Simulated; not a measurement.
# MgNaH (singlet): correlated methods under varied settings at distance Na1–Mg2 = 3.646 Å

What do other methods and options give for MgNaH (singlet) at this geometry, and how long do they take?

The runs use an electronic-structure code, Gaussian basis; the settings change from run to run.

40 further runs of the same task are left out: 23 for a known fault of the program, 13 that didn't finish, 4 set aside as unsound or not needed. Runs told in other sessions of the task aren't counted.

**1. The geometry**

The geometry derives from a PBE0/def2-TZVP stationary point (not a proven minimum). One bond is set to the value named and the two fragments are kept rigid.

3 atoms, charge 0, spin multiplicity 1.

Atoms are counted from 1 here; the program's logs count them from 0.

Bond lengths: Mg2–H3 1.747 Å.

**2. CISDT/STO-3G**

in.yaml

```yaml
crystal:
  periodic: [false, false, false]
  atoms:
    - {symbol: Na, position_ang: [0.000000, 0.000000, 3.013133]}
    - {symbol: Mg, position_ang: [0.000000, 0.000000, -0.632867]}
    - {symbol: H, position_ang: [0.000000, 0.000000, -2.380267]}
basis:
  gaussian: {orbitals: STO-3G}
hamiltonian: {pseudopotentials: {relativity: scalar}}
correlation: {active_space: {ras: {orbitals: [12, 0, 7], electrons: 24, max_holes: 3, max_particles: 3}, fixed_orbitals: true}}
scf: {lower_state_search: full}
output: {forces: true}
```

Launch:

```console
> dft run in.yaml --threads 1 --pin off --events-out ev --progress --plain --max-ram 2393MiB
```

What it wrote:

```text
Functional definition: HF
  name "HF"
  cite "Fock, Z. Phys. 61, 126 (1930) doi:10.1007/BF01340294"
  parent pbe
  exchange = exact_x
  correlation = 0
177 factors; integrals over basis functions are off by at most 2.0e-4 eV
mean field evaluation 1: about -9728.0885 eV, gradient 1.7e1 eV
mean field evaluation 2: about -9728.1212 eV, gradient 1.7e1 eV
mean field evaluation 4: about -9730.7223 eV, gradient 2.0e0 eV
mean field evaluation 8: about -9730.7623 eV, gradient 5.2e-5 eV
mean field -9730.76226410 eV, -357.5989174581 hartree, gradient 8.0e-6 eV, S^2 0.000000; 0 other end points of the search recorded, 0 dependent functions left out
reference -9730.76226410 eV, -357.5989174581 hartree; 12, 12 occupied and 7, 7 virtual orbitals, 177 factors
state -9734.06302454 eV, -357.7202181669 hartree
the calculation of the forces begins
Total energy: -9734.06302454 eV, -357.7202181669 hartree
Relativity: scalar
Atom 0 at     0.000000     0.000000     3.013133 Å, force    -0.000000    -0.000000    -2.058573 eV/Å
Atom 1 at     0.000000     0.000000    -0.632867 Å, force    -0.000000     0.000000     0.520644 eV/Å
Atom 2 at     0.000000     0.000000    -2.380267 Å, force     0.000000    -0.000000     1.537928 eV/Å
Dipole moment:     0.000000     0.000000     1.390530 e Å
```

Wall time 3.1 s (1 thread of Arm Neoverse N1, shared host).

From the report: 65,317 determinants.

**3. CISDT/cc-pVDZ**

in.yaml

```yaml
crystal:
  periodic: [false, false, false]
  atoms:
    - {symbol: Na, position_ang: [0.000000, 0.000000, 3.013133]}
    - {symbol: Mg, position_ang: [0.000000, 0.000000, -0.632867]}
    - {symbol: H, position_ang: [0.000000, 0.000000, -2.380267]}
basis:
  gaussian: {orbitals: cc-pVDZ, point_charges: [{charge: -0.50, position_ang: [3.932, 0.733, -0.253]}]}
correlation: {active_space: {ras: {orbitals: [2, 0, 29], electrons: 4, max_holes: 3, max_particles: 3}, fixed_orbitals: true}}
accuracy: high
```

The command is unchanged.

What it wrote:

```text
Functional definition: HF
  name "HF"
  cite "Fock, Z. Phys. 61, 126 (1930) doi:10.1007/BF01340294"
  parent pbe
  exchange = exact_x
  correlation = 0
807 factors; integrals over basis functions are off by at most 3.0e-9 eV
mean field evaluation 1: about -9850.2777 eV, gradient 6.7e0 eV
mean field evaluation 2: about -9850.2996 eV, gradient 6.8e0 eV
mean field evaluation 4: about -9850.8449 eV, gradient 4.6e-1 eV
mean field evaluation 8: about -9850.8479 eV, gradient 1.4e-4 eV
mean field -9850.84793744 eV, -362.0119845563 hartree, gradient 9.1e-9 eV, S^2 0.000000; 0 other end points of the search recorded, 0 dependent functions left out
reference -9850.84793744 eV, -362.0119845563 hartree; 12, 12 occupied and 29, 29 virtual orbitals, 807 factors
state -9852.50159934 eV, -362.0727555103 hartree
Total energy: -9852.50159934 eV, -362.0727555103 hartree
```

Wall time 1.4 s (1 thread of Arm Neoverse N1, shared host).

From the report: 51,389 determinants.

**4. CCSD on RHF/cc-pVTZ**

in.yaml

```yaml
crystal:
  periodic: [false, false, false]
  atoms:
    - {symbol: Na, position_ang: [0.000000, 0.000000, 3.013133]}
    - {symbol: Mg, position_ang: [0.000000, 0.000000, -0.632867]}
    - {symbol: H, position_ang: [0.000000, 0.000000, -2.380267]}
basis:
  gaussian: {orbitals: cc-pVTZ}
magnetization: {spin_polarized: false}
correlation: {method: ccsd, electrons: outside_noble_gas}
scf: {omitted_lower_state_checks: [cluster_reference]}
```

Same command.

What it wrote:

```text
Functional definition: HF
  name "HF"
  cite "Fock, Z. Phys. 61, 126 (1930) doi:10.1007/BF01340294"
  parent pbe
  exchange = exact_x
  correlation = 0
these checks for a lower state are left out or cut short: cluster_reference
466 factors; integrals over basis functions are off by at most 1.2e-3 eV
mean field evaluation 1: about -9850.5615 eV, gradient 7.4e0 eV
mean field evaluation 2: about -9850.5740 eV, gradient 7.4e0 eV
mean field evaluation 4: about -9851.1564 eV, gradient 5.7e-1 eV
mean field evaluation 8: about -9851.1601 eV, gradient 4.2e-4 eV
mean field -9851.16010374 eV, -362.0234564564 hartree, gradient 7.3e-6 eV, S^2 0.000000; 0 other end points of the search recorded, 0 dependent functions left out; unrestricted orbitals would lower it
10 core orbitals not correlated: weight in the atoms' cores, before any rotation towards them, 1.000 or more for the frozen orbitals, at most 0.000 for the correlated occupied ones
reference -9851.16010374 eV, -362.0234564564 hartree; 2, 2 occupied and 70, 70 virtual orbitals, 466 factors
second order -1.42330715 eV of doubles, -0.00000000 eV of singles
cycle   1  -1.70121972 eV  change   -2.8e-1 eV  update   7.0e-2
cycle   2  -1.87642668 eV  change   -1.8e-1 eV  update   3.3e-2
cycle   3  -1.88713233 eV  change   -1.1e-2 eV  update   1.0e-2
cycle   4  -1.88768638 eV  change   -5.5e-4 eV  update   4.6e-3
cycle   5  -1.88814901 eV  change   -4.6e-4 eV  update   2.0e-3
cycle   6  -1.88819642 eV  change   -4.7e-5 eV  update   9.4e-4
cycle   7  -1.88814431 eV  change    5.2e-5 eV  update   4.1e-4
cycle   8  -1.88822600 eV  change   -8.2e-5 eV  update   1.9e-4
cycle   9  -1.88826921 eV  change   -4.3e-5 eV  update   8.0e-5
cycle  10  -1.88825845 eV  change    1.1e-5 eV  update   3.5e-5
cycle  11  -1.88825132 eV  change    7.1e-6 eV  update   1.6e-5
cycle  12  -1.88825224 eV  change   -9.2e-7 eV  update   5.9e-6
cycle  13  -1.88825410 eV  change   -1.9e-6 eV  update   2.6e-6
Total energy: -9853.04835784 eV, -362.0928485146 hartree
Checks for a lower state left out: cluster_reference
```

Wall time 1.2 s (1 thread of Arm Neoverse N1, shared host).

From the report: correlation -1.8883 eV; T1 0.014; largest double amplitude 0.08.

**5. CISD/cc-pVTZ**

in.yaml

```yaml
crystal:
  periodic: [false, false, false]
  atoms:
    - {symbol: Na, position_ang: [0.000000, 0.000000, 3.013133]}
    - {symbol: Mg, position_ang: [0.000000, 0.000000, -0.632867]}
    - {symbol: H, position_ang: [0.000000, 0.000000, -2.380267]}
basis:
  gaussian: {orbitals: cc-pVTZ, fitting: {mean_field: def2-universal-jkfit}}
correlation: {active_space: {ras: {orbitals: [2, 0, 70], electrons: 4, max_holes: 2, max_particles: 2}, fixed_orbitals: true}}
scf: {lower_state_search: off}
```

The command is unchanged.

What it wrote:

```text
Functional definition: HF
  name "HF"
  cite "Fock, Z. Phys. 61, 126 (1930) doi:10.1007/BF01340294"
  parent pbe
  exchange = exact_x
  correlation = 0
these checks for a lower state are left out or cut short: stability, starts, cluster_reference, orbital_swaps, neighbouring_geometries, increment
242 factors; integrals over basis functions are off by at most 1.4e0 eV
mean field evaluation 1: about -9850.5792 eV, gradient 7.4e0 eV
mean field evaluation 2: about -9851.0952 eV, gradient 2.1e0 eV
mean field evaluation 4: about -9851.1608 eV, gradient 5.8e-2 eV
mean field -9851.16080495 eV, -362.0234822255 hartree, gradient 9.5e-7 eV, S^2 0.000000; 0 other end points of the search recorded, 0 dependent functions left out
reference -9851.16080495 eV, -362.0234822255 hartree; 12, 12 occupied and 70, 70 virtual orbitals, 242 factors
state -9852.97595899 eV, -362.0901879060 hartree
Total energy: -9852.97595899 eV, -362.0901879060 hartree
Checks for a lower state left out: stability, starts, cluster_reference, orbital_swaps, neighbouring_geometries, increment
```

Run time: 2.7 s. Hardware: 1 thread of Arm Neoverse N1, shared host.

From the report: 7,387 determinants.

**6. BCCD(T) on RHF/def2-mTZVP**

in.yaml

```yaml
crystal:
  periodic: [false, false, false]
  atoms:
    - {symbol: Na, position_ang: [0.000000, 0.000000, 3.013133]}
    - {symbol: Mg, position_ang: [0.000000, 0.000000, -0.632867]}
    - {symbol: H, position_ang: [0.000000, 0.000000, -2.380267]}
basis:
  gaussian: {orbitals: def2-mTZVP}
magnetization: {spin_polarized: false}
correlation: {method: bccd_t, electrons: valence}
```

The command is unchanged.

What it wrote:

```text
Functional definition: HF
  name "HF"
  cite "Fock, Z. Phys. 61, 126 (1930) doi:10.1007/BF01340294"
  parent pbe
  exchange = exact_x
  correlation = 0
343 factors; integrals over basis functions are off by at most 2.1e-4 eV
mean field evaluation 1: about -9849.9832 eV, gradient 6.9e0 eV
mean field evaluation 2: about -9849.9842 eV, gradient 6.9e0 eV
mean field evaluation 4: about -9850.5195 eV, gradient 5.4e-1 eV
mean field evaluation 8: about -9850.5215 eV, gradient 1.8e-3 eV
mean field evaluation 16: about -9850.5237 eV, gradient 9.8e-2 eV
mean field -9850.52154987 eV, -361.9999900345 hartree, gradient 3.3e-6 eV, S^2 0.000000; 0 other end points of the search recorded, 0 dependent functions left out; unrestricted orbitals would lower it
2 core orbitals not correlated: weight in the atoms' cores, before any rotation towards them, 1.000 or more for the frozen orbitals, at most 0.000 for the correlated occupied ones
reference -9850.52154987 eV, -361.9999900345 hartree; 10, 10 occupied and 19, 19 virtual orbitals, 343 factors
second order -4.71037545 eV of doubles, -0.00000000 eV of singles
cycle   1  -4.93171292 eV  change   -2.2e-1 eV  update   7.3e-2
cycle   2  -5.14201801 eV  change   -2.1e-1 eV  update   3.8e-2
cycle   3  -5.16523781 eV  change   -2.3e-2 eV  update   1.9e-2
cycle   4  -5.16264576 eV  change    2.6e-3 eV  update   8.3e-3
cycle   5  -5.16506196 eV  change   -2.4e-3 eV  update   3.8e-3
cycle   6  -5.16578521 eV  change   -7.2e-4 eV  update   1.4e-3
cycle   7  -5.16515853 eV  change    6.3e-4 eV  update   3.5e-4
cycle   8  -5.16521860 eV  change   -6.0e-5 eV  update   1.5e-4
cycle   9  -5.16529263 eV  change   -7.4e-5 eV  update   4.8e-5
cycle  10  -5.16526855 eV  change    2.4e-5 eV  update   1.6e-5
perturbative correction -0.10640064 eV, -0.0039101515 hartree
Total energy: -9855.79321907 eV, -362.1937203042 hartree
```

Wall time 0.72 s (1 thread of Arm Neoverse N1, shared host).

From the report: correlation -5.2717 eV; largest double amplitude 0.15.

**7. CASCI(4,4)/STO-3G**

Edit in.yaml of step 6 so:

```diff
@@ -7,4 +7,3 @@
 basis:
-  gaussian: {orbitals: def2-mTZVP}
-magnetization: {spin_polarized: false}
-correlation: {method: bccd_t, electrons: valence}
+  gaussian: {orbitals: STO-3G}
+correlation: {active_space: {window: {electrons: 4, orbitals: 4}, fixed_orbitals: true}}
```

Launched as before.

What it wrote:

```text
Functional definition: HF
  name "HF"
  cite "Fock, Z. Phys. 61, 126 (1930) doi:10.1007/BF01340294"
  parent pbe
  exchange = exact_x
  correlation = 0
177 factors; integrals over basis functions are off by at most 2.0e-4 eV
mean field evaluation 1: about -9717.2879 eV, gradient 1.7e1 eV
mean field evaluation 2: about -9717.3207 eV, gradient 1.7e1 eV
mean field evaluation 4: about -9719.9218 eV, gradient 1.9e0 eV
mean field evaluation 8: about -9719.9608 eV, gradient 5.1e-5 eV
mean field -9719.96084956 eV, -357.2019727953 hartree, gradient 8.0e-6 eV, S^2 0.000000; 0 other end points of the search recorded, 0 dependent functions left out
reference -9719.96084956 eV, -357.2019727953 hartree; 12, 12 occupied and 7, 7 virtual orbitals, 177 factors
state -9721.02326801 eV, -357.2410159531 hartree
WARN: the results are in doubt because the space or a class takes a part of the degenerate orbitals at 17.6412 eV
Total energy: -9721.02326801 eV, -357.2410159531 hartree
In doubt: the space or a class takes a part of the degenerate orbitals at 17.6412 eV
```

It took 0.12 s on 1 thread of Arm Neoverse N1, shared host.

From the report: 18 determinants; active occupations 2.00, 1.69, 0.31, 0.01. The program marks this result as in doubt; its last lines say why.

(Part 1 of 2 ends here.)
